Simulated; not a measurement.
# AlBH (quartet): correlated methods under varied settings at distance B1–Al2 = 2.370 Å

What do other methods and options give for AlBH (quartet) at this geometry, and how long do they take?

Computed with an electronic-structure code, Gaussian basis. Level: the settings change from run to run.

16 further runs of the same task are left out: 1 for a known fault of the program, 10 that didn't finish, 5 set aside as unsound or not needed.

**1. What is computed**

The geometry derives from a PBE0/def2-TZVP stationary point (not a proven minimum). One bond is set to the value named and the two fragments are kept rigid.

3 atoms, charge 0, spin multiplicity 4.

Atoms are counted from 1 here; the program's logs count them from 0.

Bond lengths: B1–Al2 2.370 Å, Al2–H3 1.577 Å. Angles: B1–Al2–H3 180.0°.

Geometry (Å):

```xyz
3

B     0.0000    0.0000    2.1057
Al    0.0000    0.0000   -0.2643
H     0.0000    0.0000   -1.8413
```

**2. HF/6-31G**

in.yaml reads:

```yaml
crystal:
  periodic: [false, false, false]
  atoms:
    - {symbol: B, position_ang: [0.000000, 0.000000, 2.105667]}
    - {symbol: Al, position_ang: [0.000000, 0.000000, -0.264333]}
    - {symbol: H, position_ang: [0.000000, 0.000000, -1.841333]}
basis:
  gaussian: {orbitals: 6-31G}
magnetization: {spin_polarized: false, initial_magnetization: 3}
hamiltonian: {xc: hf}
output: {orbitals: {seedname: orbitals}}
```

Launch:

```
$ dft run in.yaml --threads 1 --pin off --events-out ev --progress --plain --max-ram 2393MiB
```

Log:

```text
Functional definition: HF
  name "HF"
  cite "Fock, Z. Phys. 61, 126 (1930) doi:10.1007/BF01340294"
  parent pbe
  exchange = exact_x
  correlation = 0
296 factors; integrals over basis functions are off by at most 1.4e-4 eV
mean field evaluation 1: about -7262.6321 eV, gradient 6.3e0 eV
mean field evaluation 2: about -7262.6585 eV, gradient 6.3e0 eV
mean field evaluation 4: about -7263.6128 eV, gradient 1.9e0 eV
mean field evaluation 8: about -7263.8395 eV, gradient 1.2e0 eV
mean field evaluation 16: about -7264.0237 eV, gradient 2.8e-1 eV
mean field evaluation 32: about -7263.9708 eV, gradient 1.8e0 eV
mean field evaluation 64: about -7259.4407 eV, gradient 1.2e1 eV
mean field evaluation 96: about -7250.8124 eV, gradient 1.3e1 eV
mean field evaluation 128: about -7262.4443 eV, gradient 7.2e0 eV
mean field evaluation 160: about -7261.1416 eV, gradient 6.1e0 eV
mean field evaluation 192: about -7264.0266 eV, gradient 7.1e-4 eV
mean field -7264.02797290 eV, -266.9481042689 hartree, gradient 3.5e-6 eV, S^2 3.750000; 2 other end points of the search recorded, 0 dependent functions left out
reference -7264.02797290 eV, -266.9481042689 hartree; 11, 8 occupied and 13, 16 virtual orbitals, 296 factors
Total energy: -7264.02797290 eV, -266.9481042689 hartree
```

Run time: 0.52 s. Hardware: 1 thread of Arm Neoverse N1, shared host.

**3. HF/def2-mTZVP**

in.yaml: that of step 2 with these lines changed.

```diff
@@ -7,4 +7,4 @@
 basis:
-  gaussian: {orbitals: 6-31G}
-magnetization: {spin_polarized: false, initial_magnetization: 3}
+  gaussian: {orbitals: def2-mTZVP, fitting: {mean_field: def2-universal-jkfit}}
+magnetization: {spin_polarized: true, initial_magnetization: 3}
 hamiltonian: {xc: hf}
```

Same command.

Log:

```text
Functional definition: HF
  name "HF"
  cite "Fock, Z. Phys. 61, 126 (1930) doi:10.1007/BF01340294"
  parent pbe
  exchange = exact_x
  correlation = 0
221 factors; integrals over basis functions are off by at most 7.2e-1 eV
mean field evaluation 1: about -7263.9853 eV, gradient 6.4e0 eV
mean field evaluation 2: about -7264.6634 eV, gradient 3.1e0 eV
mean field evaluation 4: about -7265.0083 eV, gradient 1.3e0 eV
mean field evaluation 8: about -7265.1393 eV, gradient 7.0e-2 eV
mean field evaluation 16: about -7265.0401 eV, gradient 1.1e0 eV
mean field evaluation 32: about -7264.6805 eV, gradient 2.6e0 eV
mean field evaluation 64: about -7265.1260 eV, gradient 3.4e-1 eV
mean field evaluation 96: about -7262.6194 eV, gradient 5.0e0 eV
mean field evaluation 128: about -7261.3072 eV, gradient 1.6e-1 eV
mean field -7265.13948983 eV, -266.9889517629 hartree, gradient 3.3e-6 eV, S^2 3.787214; 3 other end points of the search recorded, 0 dependent functions left out
reference -7265.13948983 eV, -266.9889517629 hartree; 11, 8 occupied and 33, 36 virtual orbitals, 221 factors
Total energy: -7265.13948983 eV, -266.9889517629 hartree
```

Wall time 1.1 s (1 thread of Arm Neoverse N1, shared host).

From the report: ⟨S²⟩ of the determinant 3.787 (pure quartet: 3.75).

**4. NEVPT2(5,7)/6-31G**

in.yaml reads:

```yaml
crystal:
  periodic: [false, false, false]
  atoms:
    - {symbol: B, position_ang: [0.000000, 0.000000, 2.105667]}
    - {symbol: Al, position_ang: [0.000000, 0.000000, -0.264333]}
    - {symbol: H, position_ang: [0.000000, 0.000000, -1.841333]}
basis:
  gaussian: {orbitals: 6-31G}
magnetization: {spin_polarized: false, initial_magnetization: 3}
hamiltonian: {pseudopotentials: {relativity: none}}
correlation: {method: sc_nevpt2, electrons: outside_noble_gas, active_space: {window: {electrons: 5, orbitals: 7}}}
scf: {lower_state_search: light}
```

Launched as before.

Log:

```text
Functional definition: HF
  name "HF"
  cite "Fock, Z. Phys. 61, 126 (1930) doi:10.1007/BF01340294"
  parent pbe
  exchange = exact_x
  correlation = 0
296 factors; integrals over basis functions are off by at most 1.4e-4 eV
mean field evaluation 1: about -7262.6321 eV, gradient 6.3e0 eV
mean field evaluation 2: about -7262.6585 eV, gradient 6.3e0 eV
mean field evaluation 4: about -7263.6128 eV, gradient 1.9e0 eV
mean field evaluation 8: about -7263.8395 eV, gradient 1.2e0 eV
mean field evaluation 16: about -7264.0237 eV, gradient 2.8e-1 eV
mean field evaluation 32: about -7262.9161 eV, gradient 4.3e-4 eV
mean field evaluation 64: about -7264.0273 eV, gradient 4.6e-2 eV
mean field evaluation 96: about -7264.0280 eV, gradient 2.8e-6 eV
mean field -7264.02797290 eV, -266.9481042689 hartree, gradient 2.7e-6 eV, S^2 3.750000; 7 other end points of the search recorded, 0 dependent functions left out
reference -7264.02797290 eV, -266.9481042689 hartree; 11, 8 occupied and 13, 16 virtual orbitals, 296 factors
state -7265.68817181 eV, -267.0091154536 hartree
state -7265.68817181 eV, -267.0091154536 hartree; corrected -7266.40078287 eV, -267.0353034271 hartree
Total energy: -7266.40078287 eV, -267.0353034271 hartree
```

It took 1 s on 1 thread of Arm Neoverse N1, shared host.

From the report: 68 determinants; active occupations 1.92, 1.00, 0.96, 0.96, 0.06, 0.06, 0.05.

**5. BCCD(T) on ROHF/6-31G**

in.yaml reads:

```yaml
crystal:
  periodic: [false, false, false]
  atoms:
    - {symbol: B, position_ang: [0.000000, 0.000000, 2.105667]}
    - {symbol: Al, position_ang: [0.000000, 0.000000, -0.264333]}
    - {symbol: H, position_ang: [0.000000, 0.000000, -1.841333]}
basis:
  gaussian: {orbitals: 6-31G}
magnetization: {spin_polarized: false, initial_magnetization: 3}
correlation: {method: bccd_t, electrons: outside_noble_gas}
accuracy: high
```

Launched as before.

Log:

```text
Functional definition: HF
  name "HF"
  cite "Fock, Z. Phys. 61, 126 (1930) doi:10.1007/BF01340294"
  parent pbe
  exchange = exact_x
  correlation = 0
514 factors; integrals over basis functions are off by at most 3.8e-9 eV
mean field evaluation 1: about -7262.6568 eV, gradient 6.3e0 eV
mean field evaluation 2: about -7262.6607 eV, gradient 6.3e0 eV
mean field evaluation 4: about -7263.6137 eV, gradient 1.9e0 eV
mean field evaluation 8: about -7264.0061 eV, gradient 7.4e-1 eV
mean field evaluation 16: about -7264.0267 eV, gradient 2.0e-5 eV
mean field evaluation 32: about -7264.0157 eV, gradient 3.9e-1 eV
mean field evaluation 64: about -7262.9162 eV, gradient 2.3e-8 eV
mean field evaluation 96: about -7264.0219 eV, gradient 1.5e-1 eV
mean field evaluation 128: about -7262.9186 eV, gradient 6.1e-1 eV
mean field evaluation 160: about -7261.9917 eV, gradient 5.0e-1 eV
mean field evaluation 192: about -7262.0045 eV, gradient 2.3e-1 eV
mean field evaluation 224: about -7259.7000 eV, gradient 4.2e0 eV
mean field evaluation 256: about -7262.9218 eV, gradient 1.8e-1 eV
mean field evaluation 288: about -7262.0072 eV, gradient 2.1e-1 eV
mean field evaluation 320: about -7262.0085 eV, gradient 5.7e-3 eV
mean field evaluation 352: about -7264.0279 eV, gradient 2.9e-2 eV
mean field evaluation 384: about -7262.9162 eV, gradient 2.6e-3 eV
mean field evaluation 416: about -7262.0086 eV, gradient 7.9e-2 eV
mean field evaluation 448: about -7260.2061 eV, gradient 2.4e-2 eV
mean field -7264.02805590 eV, -266.9481073192 hartree, gradient 2.7e-8 eV, S^2 3.750000; 10 other end points of the search recorded, 0 dependent functions left out
mean field evaluation 480: about -7263.0243 eV, gradient 5.4e0 eV
mean field evaluation 512: about -7264.1308 eV, gradient 2.9e-4 eV
determinant -7264.02805590 eV, -266.9481073192 hartree, with singles and doubles -7266.63041083 eV, -267.0437420991 hartree
determinant -7264.02667844 eV, -266.9480566984 hartree, with singles and doubles -7266.63052924 eV, -267.0437464505 hartree
determinant -7264.02558541 eV, -266.9480165305 hartree, with singles and doubles -7266.62951124 eV, -267.0437090396 hartree
determinant -7262.91615049 eV, -266.9072455490 hartree, with singles and doubles -7264.87128221 eV, -266.9790953148 hartree
determinant -7262.00849283 eV, -266.8738897454 hartree, with singles and doubles -7264.27975628 eV, -266.9573571378 hartree
determinant -7264.02805590 eV, -266.9481073192 hartree, with singles and doubles -7266.63106310 eV, -267.0437660696 hartree
determinant -7264.02667844 eV, -266.9480566984 hartree, with singles and doubles -7266.63031228 eV, -267.0437384772 hartree
determinant -7264.02558541 eV, -266.9480165305 hartree, with singles and doubles -7266.62988411 eV, -267.0437227424 hartree
mean field evaluation 544: about -7264.0262 eV, gradient 8.1e-2 eV
6 core orbitals not correlated: weight in the atoms' cores, before any rotation towards them, 1.000 or more for the frozen orbitals, at most 0.000 for the correlated occupied ones
reference -7264.02558541 eV, -266.9480165305 hartree; 5, 2 occupied and 13, 16 virtual orbitals, 514 factors
second order -1.81465881 eV of doubles, -0.02353723 eV of singles
cycle   1  -2.60614252 eV  change   -1.8e-3 eV  update   4.0e-2
cycle   2  -2.60132198 eV  change    4.8e-3 eV  update   1.2e-2
cycle   3  -2.59457437 eV  change    6.7e-3 eV  update   7.5e-3
cycle   4  -2.59265850 eV  change    1.9e-3 eV  update   4.5e-3
cycle   5  -2.59438995 eV  change   -1.7e-3 eV  update   2.9e-3
cycle   6  -2.59465553 eV  change   -2.7e-4 eV  update   1.3e-3
cycle   7  -2.59496919 eV  change   -3.1e-4 eV  update   6.5e-4
cycle   8  -2.59494742 eV  change    2.2e-5 eV  update   3.5e-4
cycle   9  -2.59486287 eV  change    8.5e-5 eV  update   1.6e-4
cycle  10  -2.59481418 eV  change    4.9e-5 eV  update   8.3e-5
cycle  11  -2.59478502 eV  change    2.9e-5 eV  update   3.9e-5
cycle  12  -2.59478691 eV  change   -1.9e-6 eV  update   1.6e-5
cycle  13  -2.59478514 eV  change    1.8e-6 eV  update   6.7e-6
cycle  14  -2.59478665 eV  change   -1.5e-6 eV  update   3.2e-6
cycle  15  -2.59478660 eV  change    5.4e-8 eV  update   1.7e-6
cycle  16  -2.59478601 eV  change    5.9e-7 eV  update   7.7e-7
cycle  17  -2.59478562 eV  change    3.9e-7 eV  update   3.7e-7
cycle  18  -2.59478558 eV  change    3.7e-8 eV  update   1.9e-7
cycle  19  -2.59478561 eV  change   -2.7e-8 eV  update   1.2e-7
cycle  20  -2.59478568 eV  change   -6.9e-8 eV  update   7.8e-8
cycle  21  -2.59478561 eV  change    7.0e-8 eV  update   4.5e-8
cycle  22  -2.59478512 eV  change    4.9e-7 eV  update   1.7e-7
cycle  23  -2.59478512 eV  change   -6.4e-9 eV  update   1.0e-7
cycle  24  -2.59478509 eV  change    3.1e-8 eV  update   6.3e-8
cycle  25  -2.59478508 eV  change    8.0e-9 eV  update   3.2e-8
cycle  26  -2.59478508 eV  change    6.7e-9 eV  update   1.2e-8
cycle  27  -2.59478508 eV  change   6.9e-11 eV  update   5.8e-9
cycle  28  -2.59478508 eV  change   -2.2e-9 eV  update   2.7e-9
cycle  29  -2.59478508 eV  change  -5.2e-10 eV  update   1.4e-9
cycle  30  -2.59478508 eV  change   7.2e-10 eV  update  7.5e-10
cycle  31  -2.59478508 eV  change   2.8e-10 eV  update  3.8e-10
perturbative correction -0.11678708 eV, -0.0042918459 hartree
Total energy: -7266.73715756 eV, -267.0476649691 hartree
```

Run time: 3.4 s. Hardware: 1 thread of Arm Neoverse N1, shared host.

From the report: correlation -2.7116 eV; largest double amplitude 0.15.

**6. BCCD(T) on ROHF/def2-SVP**

in.yaml: that of step 5 with these lines changed.

```diff
@@ -7,5 +7,5 @@
 basis:
-  gaussian: {orbitals: 6-31G}
+  gaussian: {orbitals: def2-SVP}
 magnetization: {spin_polarized: false, initial_magnetization: 3}
-correlation: {method: bccd_t, electrons: outside_noble_gas}
-accuracy: high
+correlation: {method: bccd_t, electrons: all}
+scf: {lower_state_search: off}
```

The command is unchanged.

Log:

```text
Functional definition: HF
  name "HF"
  cite "Fock, Z. Phys. 61, 126 (1930) doi:10.1007/BF01340294"
  parent pbe
  exchange = exact_x
  correlation = 0
these checks for a lower state are left out or cut short: stability, starts, cluster_reference, orbital_swaps, neighbouring_geometries, increment
355 factors; integrals over basis functions are off by at most 1.1e-3 eV
mean field evaluation 1: about -7260.9876 eV, gradient 6.6e0 eV
mean field evaluation 2: about -7260.9997 eV, gradient 6.7e0 eV
mean field evaluation 4: about -7261.9335 eV, gradient 1.4e0 eV
mean field evaluation 8: about -7262.1244 eV, gradient 9.2e-1 eV
mean field evaluation 16: about -7262.2403 eV, gradient 3.0e-1 eV
mean field -7262.24390279 eV, -266.8825409017 hartree, gradient 1.9e-6 eV, S^2 3.750000; 0 other end points of the search recorded, 0 dependent functions left out
reference -7262.24390279 eV, -266.8825409017 hartree; 11, 8 occupied and 26, 29 virtual orbitals, 355 factors
second order -2.88895182 eV of doubles, -0.03207041 eV of singles
cycle   1  -3.38672587 eV  change   -4.6e-1 eV  update   9.3e-2
cycle   2  -3.63167469 eV  change   -2.4e-1 eV  update   5.2e-2
cycle   3  -3.70217849 eV  change   -7.1e-2 eV  update   3.7e-2
cycle   4  -3.71186949 eV  change   -9.7e-3 eV  update   2.5e-2
cycle   5  -3.71256787 eV  change   -7.0e-4 eV  update   1.2e-2
cycle   6  -3.70810256 eV  change    4.5e-3 eV  update   4.3e-3
cycle   7  -3.70992852 eV  change   -1.8e-3 eV  update   1.2e-3
cycle   8  -3.70931900 eV  change    6.1e-4 eV  update   5.0e-4
cycle   9  -3.70983808 eV  change   -5.2e-4 eV  update   2.4e-4
cycle  10  -3.70944899 eV  change    3.9e-4 eV  update   1.2e-4
cycle  11  -3.70961222 eV  change   -1.6e-4 eV  update   6.0e-5
cycle  12  -3.70961513 eV  change   -2.9e-6 eV  update   2.9e-5
cycle  13  -3.70960831 eV  change    6.8e-6 eV  update   1.3e-5
perturbative correction -0.20969832 eV, -0.0077062711 hartree
Total energy: -7266.16320942 eV, -267.0265727638 hartree
Checks for a lower state left out: stability, starts, cluster_reference, orbital_swaps, neighbouring_geometries, increment
```

Wall time 3 s (1 thread of Arm Neoverse N1, shared host).

From the report: correlation -3.9193 eV; largest double amplitude 0.12.

**7. MRCISD+Q(relaxed)(3,6)/6-31G**

in.yaml: that of step 6 with these lines changed.

```diff
@@ -7,5 +7,5 @@
 basis:
-  gaussian: {orbitals: def2-SVP}
+  gaussian: {orbitals: 6-31G}
 magnetization: {spin_polarized: false, initial_magnetization: 3}
-correlation: {method: bccd_t, electrons: all}
+correlation: {method: fic_mrcisd_q_relaxed, electrons: valence, active_space: {window: {electrons: 3, orbitals: 6}, states: [{multiplicity: 4, weights: [0.5, 1, 0.5]}]}}
 scf: {lower_state_search: off}
```

Same command.

Log:

```text
Functional definition: HF
  name "HF"
  cite "Fock, Z. Phys. 61, 126 (1930) doi:10.1007/BF01340294"
  parent pbe
  exchange = exact_x
  correlation = 0
these checks for a lower state are left out or cut short: stability, starts, cluster_reference, orbital_swaps, neighbouring_geometries, increment
497 factors; integrals over basis functions are off by at most 9.8e-8 eV
mean field evaluation 1: about -7262.6569 eV, gradient 6.3e0 eV
mean field evaluation 2: about -7262.6607 eV, gradient 6.3e0 eV
mean field evaluation 4: about -7263.6137 eV, gradient 1.9e0 eV
mean field evaluation 8: about -7264.0061 eV, gradient 7.4e-1 eV
mean field evaluation 16: about -7264.0267 eV, gradient 2.0e-5 eV
mean field -7264.02667841 eV, -266.9480566974 hartree, gradient 3.0e-6 eV, S^2 3.750000; 0 other end points of the search recorded, 0 dependent functions left out
reference -7264.02667841 eV, -266.9480566974 hartree; 11, 8 occupied and 13, 16 virtual orbitals, 497 factors
state -7264.58222953 eV, -266.9684728244 hartree
state -7262.95105828 eV, -266.9085283868 hartree
state -7262.95105828 eV, -266.9085283868 hartree
contracted CI cycle   1: correlation 0.00000000 eV, 0.0000000000 hartree, residual 7.79e0 eV
contracted CI cycle   2: correlation -1.84782271 eV, -0.0679062319 hartree, residual 2.24e0 eV
contracted CI cycle   3: correlation -2.00782216 eV, -0.0737861033 hartree, residual 1.15e0 eV
contracted CI cycle   4: correlation -2.05293706 eV, -0.0754440454 hartree, residual 4.55e-1 eV
contracted CI cycle   5: correlation -2.06043074 eV, -0.0757194331 hartree, residual 1.87e-1 eV
contracted CI cycle   6: correlation -2.06168196 eV, -0.0757654145 hartree, residual 1.00e-1 eV
contracted CI cycle   7: correlation -2.06203817 eV, -0.0757785052 hartree, residual 5.12e-2 eV
contracted CI cycle   8: correlation -2.06215163 eV, -0.0757826748 hartree, residual 2.29e-2 eV
contracted CI cycle   9: correlation -2.06217029 eV, -0.0757833604 hartree, residual 8.18e-3 eV
contracted CI cycle  10: correlation -2.06217308 eV, -0.0757834629 hartree, residual 3.16e-3 eV
contracted CI cycle  11: correlation -2.06217348 eV, -0.0757834774 hartree, residual 1.41e-3 eV
contracted CI cycle  12: correlation -2.06217353 eV, -0.0757834796 hartree, residual 6.15e-4 eV
state -7264.58222953 eV, -266.9684728244 hartree; corrected -7266.84837635 eV, -267.0517521842 hartree
contracted CI cycle   1: correlation 0.00000000 eV, 0.0000000000 hartree, residual 7.51e0 eV
contracted CI cycle   2: correlation -1.71426829 eV, -0.0629981978 hartree, residual 1.95e0 eV
contracted CI cycle   3: correlation -1.85575028 eV, -0.0681975649 hartree, residual 7.04e-1 eV
contracted CI cycle   4: correlation -1.87379172 eV, -0.0688605755 hartree, residual 2.49e-1 eV
contracted CI cycle   5: correlation -1.87629719 eV, -0.0689526500 hartree, residual 1.02e-1 eV
contracted CI cycle   6: correlation -1.87674996 eV, -0.0689692891 hartree, residual 4.66e-2 eV
contracted CI cycle   7: correlation -1.87682784 eV, -0.0689721508 hartree, residual 1.92e-2 eV
contracted CI cycle   8: correlation -1.87683757 eV, -0.0689725086 hartree, residual 7.59e-3 eV
contracted CI cycle   9: correlation -1.87683937 eV, -0.0689725748 hartree, residual 2.51e-3 eV
contracted CI cycle  10: correlation -1.87683961 eV, -0.0689725837 hartree, residual 8.81e-4 eV
contracted CI cycle   1: correlation 0.00000000 eV, 0.0000000000 hartree, residual 7.51e0 eV
contracted CI cycle   2: correlation -1.71426829 eV, -0.0629981978 hartree, residual 1.95e0 eV
contracted CI cycle   3: correlation -1.85701179 eV, -0.0682439244 hartree, residual 6.90e-1 eV
contracted CI cycle   4: correlation -1.87421669 eV, -0.0688761928 hartree, residual 2.35e-1 eV
contracted CI cycle   5: correlation -1.87633819 eV, -0.0689541568 hartree, residual 1.01e-1 eV
contracted CI cycle   6: correlation -1.87674425 eV, -0.0689690791 hartree, residual 5.03e-2 eV
contracted CI cycle   7: correlation -1.87682415 eV, -0.0689720153 hartree, residual 2.06e-2 eV
contracted CI cycle   8: correlation -1.87683739 eV, -0.0689725019 hartree, residual 7.31e-3 eV
contracted CI cycle   9: correlation -1.87683933 eV, -0.0689725733 hartree, residual 2.72e-3 eV
contracted CI cycle  10: correlation -1.87683960 eV, -0.0689725830 hartree, residual 1.11e-3 eV
state -7262.95105828 eV, -266.9085283868 hartree; corrected -7264.99109520 eV, -266.9834983609 hartree
state -7262.95105828 eV, -266.9085283868 hartree; corrected -7264.99109520 eV, -266.9834983609 hartree
an earlier search ended where averaged states of different weights were degenerate, so these states were given the mean of their weights and the orbitals were optimised with it
Total energy: -7265.45541549 eV, -267.0005618167 hartree
Checks for a lower state left out: stability, starts, cluster_reference, orbital_swaps, neighbouring_geometries, increment
```

It took 2.4 s on 1 thread of Arm Neoverse N1, shared host.

From the report: 8 determinants; active occupations (of the averaged states) 1.00, 0.61, 0.61, 0.39, 0.39, 0.00.

**8. HF/aug-cc-pVDZ**

in.yaml reads:

```yaml
crystal:
  periodic: [false, false, false]
  atoms:
    - {symbol: B, position_ang: [0.000000, 0.000000, 2.105667]}
    - {symbol: Al, position_ang: [0.000000, 0.000000, -0.264333]}
    - {symbol: H, position_ang: [0.000000, 0.000000, -1.841333]}
basis:
  gaussian: {orbitals: aug-cc-pVDZ}
magnetization: {spin_polarized: true, initial_magnetization: 3}
hamiltonian: {xc: hf, pseudopotentials: {relativity: none}}
output: {orbitals: {seedname: orbitals}}
```

Launched as before.

Log:

```text
Functional definition: HF
  name "HF"
  cite "Fock, Z. Phys. 61, 126 (1930) doi:10.1007/BF01340294"
  parent pbe
  exchange = exact_x
  correlation = 0
586 factors; integrals over basis functions are off by at most 6.6e-4 eV
mean field evaluation 1: about -7264.0184 eV, gradient 6.4e0 eV
mean field evaluation 2: about -7264.0190 eV, gradient 6.4e0 eV
mean field evaluation 4: about -7265.0282 eV, gradient 1.8e0 eV
mean field evaluation 8: about -7265.2037 eV, gradient 2.1e-1 eV
mean field evaluation 16: about -7265.2109 eV, gradient 4.7e-2 eV
mean field evaluation 32: about -7265.2115 eV, gradient 6.2e-2 eV
mean field evaluation 64: about -7265.2128 eV, gradient 7.7e-5 eV
mean field evaluation 96: about -7265.1908 eV, gradient 7.7e-1 eV
mean field evaluation 128: about -7265.2113 eV, gradient 2.4e-2 eV
mean field evaluation 160: about -7265.2113 eV, gradient 1.3e-2 eV
mean field evaluation 192: about -7265.2033 eV, gradient 2.1e-1 eV
mean field -7265.21284288 eV, -266.9916474377 hartree, gradient 7.6e-6 eV, S^2 3.797088; 3 other end points of the search recorded, 0 dependent functions left out
reference -7265.21284288 eV, -266.9916474377 hartree; 11, 8 occupied and 48, 51 virtual orbitals, 586 factors
Total energy: -7265.21284288 eV, -266.9916474377 hartree
```

It took 3.7 s on 1 thread of Arm Neoverse N1, shared host.

From the report: ⟨S²⟩ of the determinant 3.797 (pure quartet: 3.75).

[end of part 1 of 2]
